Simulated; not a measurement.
# SiH3O (doublet): PBE0, B3LYP over a scan of the distance Si1–O2, cc-pVDZ

How well do these functionals follow the top wave-function level for SiH3O (doublet) over a scan of the distance Si1–O2?

Program: an electronic-structure code, Gaussian basis. Level of theory: cc-pVDZ, all electrons in the functionals. These are calculated values, not measurements.

To be run: PBE0, B3LYP, at 1.341 Å; 1.507 Å; 1.657 Å; 1.792 Å; 2.071 Å; 2.254 Å; 2.695 Å; 3.000 Å; 3.710 Å; 4.466 Å; 5.526 Å.

26 further runs of the same task are left out: 1 for a mislabelled method, 1 for a known fault of the program, 20 that didn't finish, 4 set aside as unsound or not needed.

## (1) The geometry

The geometry derives from a PBE0/def2-TZVP stationary point (not a proven minimum). One bond is set to the value named and the two fragments are kept rigid.

5 atoms, charge 0, spin multiplicity 2.

Atoms are counted from 1 here; the program's logs count them from 0.

Bond lengths: Si1–O2 1.657 Å, Si1–H3 1.493 Å, Si1–H4 1.485 Å, Si1–H5 1.485 Å. Angles: O2–Si1–H3 100.6°, O2–Si1–H4 112.5°, O2–Si1–H5 112.5°, H3–Si1–H4 110.4°, H3–Si1–H5 110.4°, H4–Si1–H5 110.2°.

No dispersion term is added. B3LYP takes the VWN-RPA correlation.

The geometry shown and the zero of energy belong to the point 1.657 Å. The yardstick, UCCSDT(Q), and other wave-function levels (R restricted, U unrestricted, valence and pair active spaces) come from earlier runs.

## (2) PBE0, 1.341 Å

File in.yaml:

```yaml
crystal:
  periodic: [false, false, false]
  atoms:
    - {symbol: Si, position_ang: [0.002367, 0.000000, 0.425322]}
    - {symbol: O, position_ang: [-0.018685, 0.000001, -0.915512]}
    - {symbol: H, position_ang: [1.474576, -0.000114, 0.675728]}
    - {symbol: H, position_ang: [-0.621874, 1.217950, 1.002618]}
    - {symbol: H, position_ang: [-0.622062, -1.217854, 1.002618]}
basis:
  gaussian: {orbitals: cc-pVDZ}
magnetization: {spin_polarized: true, initial_magnetization: 1}
hamiltonian: {xc: {name: PBE0}}
output: {forces: true, orbitals: {seedname: orbitals}}
```

Launch:

```sh
dft run in.yaml --threads 1 --pin off --events-out ev --progress --plain --max-ram 2393MiB
```

The program printed, cut to the lines that bear on the results:

```text
Functional definition: PBE0
  name "PBE0"
  cite "Adamo & Barone, J. Chem. Phys. 110, 6158 (1999) doi:10.1063/1.478522"
  cite "Perdew, Burke & Ernzerhof, Phys. Rev. Lett. 77, 3865 (1996) doi:10.1103/PhysRevLett.77.3865"
  parent pbe
[...]
441 factors; integrals over basis functions are off by at most 9.3e-4 eV
[...]
mean field -9962.87933475 eV, -366.1290624699 hartree, gradient 5.2e-6 eV, S^2 0.758151; 1 other end points of the search recorded, 0 dependent functions left out
[...]
reference -9962.87935580 eV, -366.1290632434 hartree; 13, 12 occupied and 34, 35 virtual orbitals, 441 factors
Total energy: -9962.87935580 eV, -366.1290632434 hartree
Atom 0 at     0.002367     0.000000     0.425322 Å, force    -1.086155     0.000086    23.007295 eV/Å
Atom 1 at    -0.018685     0.000001    -0.915512 Å, force     0.138133    -0.000013   -24.477448 eV/Å
Atom 2 at     1.474576    -0.000114     0.675728 Å, force     0.855382    -0.000066     0.231347 eV/Å
Atom 3 at    -0.621874     1.217950     1.002618 Å, force     0.046353     0.431127     0.619403 eV/Å
Atom 4 at    -0.622062    -1.217854     1.002618 Å, force     0.046287    -0.431134     0.619403 eV/Å
Dipole moment:     0.112358    -0.000009     0.333847 e Å
```

Run time: 2.4 s. Hardware: 1 thread of Arm Neoverse V1, shared host.

From the report: ⟨S²⟩ of the determinant 0.758 (pure doublet: 0.75).

## (3) PBE0, 1.507 Å

File in.yaml:

```yaml
crystal:
  periodic: [false, false, false]
  atoms:
    - {symbol: Si, position_ang: [0.003252, 0.000000, 0.481694]}
    - {symbol: O, position_ang: [-0.020406, 0.000002, -1.025121]}
    - {symbol: H, position_ang: [1.475461, -0.000114, 0.732100]}
    - {symbol: H, position_ang: [-0.620989, 1.217950, 1.058990]}
    - {symbol: H, position_ang: [-0.621177, -1.217854, 1.058990]}
basis:
  gaussian: {orbitals: cc-pVDZ}
magnetization: {spin_polarized: true, initial_magnetization: 1}
hamiltonian: {xc: {name: PBE0}}
output: {orbitals: {seedname: orbitals}}
```

Launched as before.

The program printed, cut to the lines that bear on the results:

```text
Functional definition: PBE0
  name "PBE0"
  cite "Adamo & Barone, J. Chem. Phys. 110, 6158 (1999) doi:10.1063/1.478522"
  cite "Perdew, Burke & Ernzerhof, Phys. Rev. Lett. 77, 3865 (1996) doi:10.1103/PhysRevLett.77.3865"
  parent pbe
[...]
438 factors; integrals over basis functions are off by at most 1.0e-3 eV
[...]
mean field -9965.39115515 eV, -366.2213701668 hartree, gradient 1.3e-5 eV, S^2 0.756078; 1 other end points of the search recorded, 0 dependent functions left out
reference -9965.39117613 eV, -366.2213709379 hartree; 13, 12 occupied and 34, 35 virtual orbitals, 438 factors
Total energy: -9965.39117613 eV, -366.2213709379 hartree
```

It took 2.5 s on 1 thread of Arm Neoverse V1, shared host.

From the report: ⟨S²⟩ of the determinant 0.756 (pure doublet: 0.75).

## (4) PBE0, 1.657 Å

File in.yaml:

```yaml
crystal:
  periodic: [false, false, false]
  atoms:
    - {symbol: Si, position_ang: [0.004053, 0.000000, 0.532729]}
    - {symbol: O, position_ang: [-0.021964, 0.000002, -1.124355]}
    - {symbol: H, position_ang: [1.476262, -0.000114, 0.783135]}
    - {symbol: H, position_ang: [-0.620188, 1.217950, 1.110025]}
    - {symbol: H, position_ang: [-0.620376, -1.217854, 1.110025]}
basis:
  gaussian: {orbitals: cc-pVDZ}
magnetization: {spin_polarized: true, initial_magnetization: 1}
hamiltonian: {xc: {name: PBE0}}
output: {orbitals: {seedname: orbitals}}
```

Same command.

The program printed, cut to the lines that bear on the results:

```text
Functional definition: PBE0
  name "PBE0"
  cite "Adamo & Barone, J. Chem. Phys. 110, 6158 (1999) doi:10.1063/1.478522"
  cite "Perdew, Burke & Ernzerhof, Phys. Rev. Lett. 77, 3865 (1996) doi:10.1103/PhysRevLett.77.3865"
  parent pbe
[...]
439 factors; integrals over basis functions are off by at most 1.1e-3 eV
[...]
mean field -9966.02697780 eV, -366.2447362186 hartree, gradient 5.4e-6 eV, S^2 0.754227; 1 other end points of the search recorded, 0 dependent functions left out
reference -9966.02699868 eV, -366.2447369857 hartree; 13, 12 occupied and 34, 35 virtual orbitals, 439 factors
Total energy: -9966.02699868 eV, -366.2447369857 hartree
```

Run time: 2.5 s. Hardware: 1 thread of Arm Neoverse V1, shared host.

From the report: ⟨S²⟩ of the determinant 0.754 (pure doublet: 0.75).

## (5) PBE0, 1.792 Å

File in.yaml:

```yaml
crystal:
  periodic: [false, false, false]
  atoms:
    - {symbol: Si, position_ang: [0.004771, 0.000000, 0.578475]}
    - {symbol: O, position_ang: [-0.023360, 0.000002, -1.213304]}
    - {symbol: H, position_ang: [1.476980, -0.000114, 0.828881]}
    - {symbol: H, position_ang: [-0.619470, 1.217950, 1.155771]}
    - {symbol: H, position_ang: [-0.619658, -1.217854, 1.155771]}
basis:
  gaussian: {orbitals: cc-pVDZ}
magnetization: {spin_polarized: true, initial_magnetization: 1}
hamiltonian: {xc: {name: PBE0}}
output: {forces: true, orbitals: {seedname: orbitals}}
```

The command is unchanged.

The program printed:

```text
Functional definition: PBE0
  name "PBE0"
  cite "Adamo & Barone, J. Chem. Phys. 110, 6158 (1999) doi:10.1063/1.478522"
  cite "Perdew, Burke & Ernzerhof, Phys. Rev. Lett. 77, 3865 (1996) doi:10.1103/PhysRevLett.77.3865"
  parent pbe
  parameter a = 0.25
  parameter kappa = 0.804
  parameter beta = 0.06672455060314922
  exchange = (1 - a)*pbe_x(kappa = kappa, mu = beta*pi^2/3) + a*exact_x
  correlation = pbe_c(beta = beta)
440 factors; integrals over basis functions are off by at most 1.1e-3 eV
mean field evaluation 1: about -9962.7855 eV, gradient 2.5e1 eV
mean field evaluation 2: about -9953.4345 eV, gradient 5.3e1 eV
mean field evaluation 4: about -9965.8909 eV, gradient 9.3e-1 eV
mean field evaluation 8: about -9965.9668 eV, gradient 7.4e-2 eV
mean field evaluation 16: about -9965.9670 eV, gradient 6.3e-4 eV
mean field -9965.96696116 eV, -366.2425306475 hartree, gradient 2.5e-7 eV, S^2 0.753656; 1 other end points of the search recorded, 0 dependent functions left out
the calculation of the forces begins
reference -9965.96698190 eV, -366.2425314099 hartree; 13, 12 occupied and 34, 35 virtual orbitals, 440 factors
Total energy: -9965.96698190 eV, -366.2425314099 hartree
Atom 0 at     0.004771     0.000000     0.578475 Å, force     0.158774    -0.000012    -1.798537 eV/Å
Atom 1 at    -0.023360     0.000002    -1.213304 Å, force    -0.048486     0.000004     1.794941 eV/Å
Atom 2 at     1.476980    -0.000114     0.828881 Å, force     0.103158    -0.000008     0.020140 eV/Å
Atom 3 at    -0.619470     1.217950     1.155771 Å, force    -0.106709     0.176625    -0.008272 eV/Å
Atom 4 at    -0.619658    -1.217854     1.155771 Å, force    -0.106737    -0.176609    -0.008272 eV/Å
Dipole moment:    -0.015525     0.000001     0.389429 e Å
```

Run time: 3.4 s. Hardware: 1 thread of Arm Neoverse V1, shared host.

From the report: ⟨S²⟩ of the determinant 0.754 (pure doublet: 0.75).

From 1.657 Å: +0.060 eV.

## (6) PBE0, 2.071 Å

File in.yaml:

```yaml
crystal:
  periodic: [false, false, false]
  atoms:
    - {symbol: Si, position_ang: [0.006259, 0.000000, 0.673220]}
    - {symbol: O, position_ang: [-0.026253, 0.000002, -1.397525]}
    - {symbol: H, position_ang: [1.478468, -0.000114, 0.923626]}
    - {symbol: H, position_ang: [-0.617982, 1.217950, 1.250516]}
    - {symbol: H, position_ang: [-0.618170, -1.217854, 1.250516]}
basis:
  gaussian: {orbitals: cc-pVDZ}
magnetization: {spin_polarized: true, initial_magnetization: 1}
hamiltonian: {xc: {name: PBE0}}
output: {forces: true, orbitals: {seedname: orbitals}}
```

Launched as before.

The program printed:

```text
Functional definition: PBE0
  name "PBE0"
  cite "Adamo & Barone, J. Chem. Phys. 110, 6158 (1999) doi:10.1063/1.478522"
  cite "Perdew, Burke & Ernzerhof, Phys. Rev. Lett. 77, 3865 (1996) doi:10.1103/PhysRevLett.77.3865"
  parent pbe
  parameter a = 0.25
  parameter kappa = 0.804
  parameter beta = 0.06672455060314922
  exchange = (1 - a)*pbe_x(kappa = kappa, mu = beta*pi^2/3) + a*exact_x
  correlation = pbe_c(beta = beta)
440 factors; integrals over basis functions are off by at most 1.2e-3 eV
mean field evaluation 1: about -9963.1410 eV, gradient 2.0e1 eV
mean field evaluation 2: about -9957.3159 eV, gradient 4.1e1 eV
mean field evaluation 4: about -9965.0178 eV, gradient 5.0e-1 eV
mean field evaluation 8: about -9965.0798 eV, gradient 5.2e-2 eV
mean field evaluation 16: about -9965.0799 eV, gradient 2.2e-4 eV
mean field evaluation 32: about -9964.9916 eV, gradient 3.8e0 eV
mean field -9965.07988811 eV, -366.2099313142 hartree, gradient 5.1e-6 eV, S^2 0.756736; 1 other end points of the search recorded, 0 dependent functions left out
the calculation of the forces begins
reference -9965.07990863 eV, -366.2099320685 hartree; 13, 12 occupied and 34, 35 virtual orbitals, 440 factors
Total energy: -9965.07990863 eV, -366.2099320685 hartree
Atom 0 at     0.006259     0.000000     0.673220 Å, force     0.324084    -0.000025    -3.579160 eV/Å
Atom 1 at    -0.026253     0.000002    -1.397525 Å, force    -0.069960     0.000006     3.954653 eV/Å
Atom 2 at     1.478468    -0.000114     0.923626 Å, force     0.005233    -0.000000    -0.052182 eV/Å
Atom 3 at    -0.617982     1.217950     1.250516 Å, force    -0.129666     0.161603    -0.161656 eV/Å
Atom 4 at    -0.618170    -1.217854     1.250516 Å, force    -0.129691    -0.161583    -0.161656 eV/Å
Dipole moment:    -0.024301     0.000002     0.520020 e Å
```

Wall time 3 s (1 thread of Arm Neoverse V1, shared host).

From the report: ⟨S²⟩ of the determinant 0.757 (pure doublet: 0.75).

From 1.657 Å: +0.947 eV.

## (7) PBE0, 2.254 Å

File in.yaml:

```yaml
crystal:
  periodic: [false, false, false]
  atoms:
    - {symbol: Si, position_ang: [0.007235, -0.000001, 0.735364]}
    - {symbol: O, position_ang: [-0.028150, 0.000002, -1.518358]}
    - {symbol: H, position_ang: [1.479444, -0.000114, 0.985770]}
    - {symbol: H, position_ang: [-0.617006, 1.217950, 1.312660]}
    - {symbol: H, position_ang: [-0.617194, -1.217854, 1.312660]}
basis:
  gaussian: {orbitals: cc-pVDZ}
magnetization: {spin_polarized: true, initial_magnetization: 1}
hamiltonian: {xc: {name: PBE0}}
output: {forces: true, orbitals: {seedname: orbitals}}
```

Launched as before.

The program printed:

```text
Functional definition: PBE0
  name "PBE0"
  cite "Adamo & Barone, J. Chem. Phys. 110, 6158 (1999) doi:10.1063/1.478522"
  cite "Perdew, Burke & Ernzerhof, Phys. Rev. Lett. 77, 3865 (1996) doi:10.1103/PhysRevLett.77.3865"
  parent pbe
  parameter a = 0.25
  parameter kappa = 0.804
  parameter beta = 0.06672455060314922
  exchange = (1 - a)*pbe_x(kappa = kappa, mu = beta*pi^2/3) + a*exact_x
  correlation = pbe_c(beta = beta)
440 factors; integrals over basis functions are off by at most 1.2e-3 eV
mean field evaluation 1: about -9962.3395 eV, gradient 2.0e1 eV
mean field evaluation 2: about -9953.3829 eV, gradient 4.7e1 eV
mean field evaluation 4: about -9964.2771 eV, gradient 8.2e-1 eV
mean field evaluation 8: about -9964.3399 eV, gradient 1.0e-1 eV
mean field evaluation 16: about -9964.3407 eV, gradient 3.2e-4 eV
mean field evaluation 32: about -9964.3197 eV, gradient 6.8e-2 eV
mean field -9964.34068128 eV, -366.1827659645 hartree, gradient 4.0e-8 eV, S^2 0.768390; 1 other end points of the search recorded, 0 dependent functions left out
the calculation of the forces begins
reference -9964.34070224 eV, -366.1827667347 hartree; 13, 12 occupied and 34, 35 virtual orbitals, 440 factors
Total energy: -9964.34070224 eV, -366.1827667347 hartree
Atom 0 at     0.007235    -0.000001     0.735364 Å, force     0.353283    -0.000028    -3.480365 eV/Å
Atom 1 at    -0.028150     0.000002    -1.518358 Å, force    -0.064952     0.000005     4.022427 eV/Å
Atom 2 at     1.479444    -0.000114     0.985770 Å, force    -0.013322     0.000001    -0.101027 eV/Å
Atom 3 at    -0.617006     1.217950     1.312660 Å, force    -0.137492     0.166767    -0.220517 eV/Å
Atom 4 at    -0.617194    -1.217854     1.312660 Å, force    -0.137517    -0.166746    -0.220517 eV/Å
Dipole moment:    -0.021405     0.000002     0.600482 e Å
```

It took 4.4 s on 1 thread of Arm Neoverse V1, shared host.

From the report: ⟨S²⟩ of the determinant 0.768 (pure doublet: 0.75).

From 1.657 Å: +1.686 eV.

## (8) PBE0, 2.695 Å

File in.yaml:

```yaml
crystal:
  periodic: [false, false, false]
  atoms:
    - {symbol: Si, position_ang: [0.009586, -0.000001, 0.885121]}
    - {symbol: O, position_ang: [-0.032722, 0.000003, -1.809547]}
    - {symbol: H, position_ang: [1.481795, -0.000114, 1.135527]}
    - {symbol: H, position_ang: [-0.614655, 1.217949, 1.462417]}
    - {symbol: H, position_ang: [-0.614843, -1.217855, 1.462417]}
basis:
  gaussian: {orbitals: cc-pVDZ}
magnetization: {spin_polarized: true, initial_magnetization: 1}
hamiltonian: {xc: {name: PBE0}}
output: {forces: true, orbitals: {seedname: orbitals}}
```

Launched as before.

The program printed:

```text
Functional definition: PBE0
  name "PBE0"
  cite "Adamo & Barone, J. Chem. Phys. 110, 6158 (1999) doi:10.1063/1.478522"
  cite "Perdew, Burke & Ernzerhof, Phys. Rev. Lett. 77, 3865 (1996) doi:10.1103/PhysRevLett.77.3865"
  parent pbe
  parameter a = 0.25
  parameter kappa = 0.804
  parameter beta = 0.06672455060314922
  exchange = (1 - a)*pbe_x(kappa = kappa, mu = beta*pi^2/3) + a*exact_x
  correlation = pbe_c(beta = beta)
440 factors; integrals over basis functions are off by at most 1.2e-3 eV
mean field evaluation 1: about -9959.3328 eV, gradient 2.4e1 eV
mean field evaluation 2: about -9910.6852 eV, gradient 9.1e1 eV
mean field evaluation 4: about -9962.5458 eV, gradient 5.1e0 eV
mean field evaluation 8: about -9962.8053 eV, gradient 7.9e-1 eV
mean field evaluation 16: about -9962.8908 eV, gradient 1.2e-2 eV
mean field evaluation 32: about -9962.8908 eV, gradient 1.8e-8 eV
mean field evaluation 64: about -9962.8896 eV, gradient 2.4e-2 eV
mean field -9962.89084472 eV, -366.1294854535 hartree, gradient 6.7e-9 eV, S^2 1.121332; 3 other end points of the search recorded, 0 dependent functions left out
the calculation of the forces begins
reference -9962.89086604 eV, -366.1294862370 hartree; 13, 12 occupied and 34, 35 virtual orbitals, 440 factors
Total energy: -9962.89086604 eV, -366.1294862370 hartree
Atom 0 at     0.009586    -0.000001     0.885121 Å, force     0.291665    -0.000022    -1.644395 eV/Å
Atom 1 at    -0.032722     0.000003    -1.809547 Å, force    -0.029328     0.000002     2.237178 eV/Å
Atom 2 at     1.481795    -0.000114     1.135527 Å, force     0.016225    -0.000001    -0.168451 eV/Å
Atom 3 at    -0.614655     1.217949     1.462417 Å, force    -0.139266     0.196921    -0.212166 eV/Å
Atom 4 at    -0.614843    -1.217855     1.462417 Å, force    -0.139296    -0.196900    -0.212166 eV/Å
Dipole moment:    -0.008271     0.000001     0.579989 e Å
```

Run time: 7.5 s. Hardware: 1 thread of Arm Neoverse V1, shared host.

From the report: ⟨S²⟩ of the determinant 1.121 (pure doublet: 0.75).

From 1.657 Å: +3.136 eV.

## (9) PBE0, 3.000 Å

File in.yaml:

```yaml
crystal:
  periodic: [false, false, false]
  atoms:
    - {symbol: Si, position_ang: [0.011212, -0.000001, 0.988694]}
    - {symbol: O, position_ang: [-0.035884, 0.000003, -2.010936]}
    - {symbol: H, position_ang: [1.483421, -0.000114, 1.239100]}
    - {symbol: H, position_ang: [-0.613029, 1.217949, 1.565990]}
    - {symbol: H, position_ang: [-0.613217, -1.217855, 1.565990]}
basis:
  gaussian: {orbitals: cc-pVDZ}
magnetization: {spin_polarized: true, initial_magnetization: 1}
hamiltonian: {xc: {name: PBE0}}
output: {forces: true, orbitals: {seedname: orbitals}}
```

Launched as before.

The program printed:

```text
Functional definition: PBE0
  name "PBE0"
  cite "Adamo & Barone, J. Chem. Phys. 110, 6158 (1999) doi:10.1063/1.478522"
  cite "Perdew, Burke & Ernzerhof, Phys. Rev. Lett. 77, 3865 (1996) doi:10.1103/PhysRevLett.77.3865"
  parent pbe
  parameter a = 0.25
  parameter kappa = 0.804
  parameter beta = 0.06672455060314922
  exchange = (1 - a)*pbe_x(kappa = kappa, mu = beta*pi^2/3) + a*exact_x
  correlation = pbe_c(beta = beta)
442 factors; integrals over basis functions are off by at most 1.2e-3 eV
mean field evaluation 1: about -9957.1946 eV, gradient 2.7e1 eV
mean field evaluation 2: about -9817.7971 eV, gradient 1.1e2 eV
mean field evaluation 4: about -9961.0650 eV, gradient 1.2e1 eV
mean field evaluation 8: about -9962.3047 eV, gradient 2.3e0 eV
mean field evaluation 16: about -9962.3879 eV, gradient 2.0e-2 eV
mean field evaluation 32: about -9962.3876 eV, gradient 2.6e-1 eV
mean field evaluation 64: about -9953.8106 eV, gradient 1.6e1 eV
mean field -9962.38793343 eV, -366.1110038044 hartree, gradient 1.6e-9 eV, S^2 1.409317; 4 other end points of the search recorded, 0 dependent functions left out
the calculation of the forces begins
reference -9962.38795524 eV, -366.1110046060 hartree; 13, 12 occupied and 34, 35 virtual orbitals, 442 factors
Total energy: -9962.38795524 eV, -366.1110046060 hartree
Atom 0 at     0.011212    -0.000001     0.988694 Å, force     0.230241    -0.000018    -0.742072 eV/Å
Atom 1 at    -0.035884     0.000003    -2.010936 Å, force    -0.012908     0.000001     1.181098 eV/Å
Atom 2 at     1.483421    -0.000114     1.239100 Å, force     0.052680    -0.000004    -0.153797 eV/Å
Atom 3 at    -0.613029     1.217949     1.565990 Å, force    -0.134990     0.213563    -0.142615 eV/Å
Atom 4 at    -0.613217    -1.217855     1.565990 Å, force    -0.135023    -0.213542    -0.142615 eV/Å
Dipole moment:    -0.003844     0.000000     0.436638 e Å
```

It took 9.5 s on 1 thread of Arm Neoverse V1, shared host.

From the report: ⟨S²⟩ of the determinant 1.409 (pure doublet: 0.75). The determinant is far from a pure spin state, so its energy mixes those of several spin states (harmless only where they are near-degenerate, as at dissociation).

From 1.657 Å: +3.639 eV.

[end of part 1 of 3]
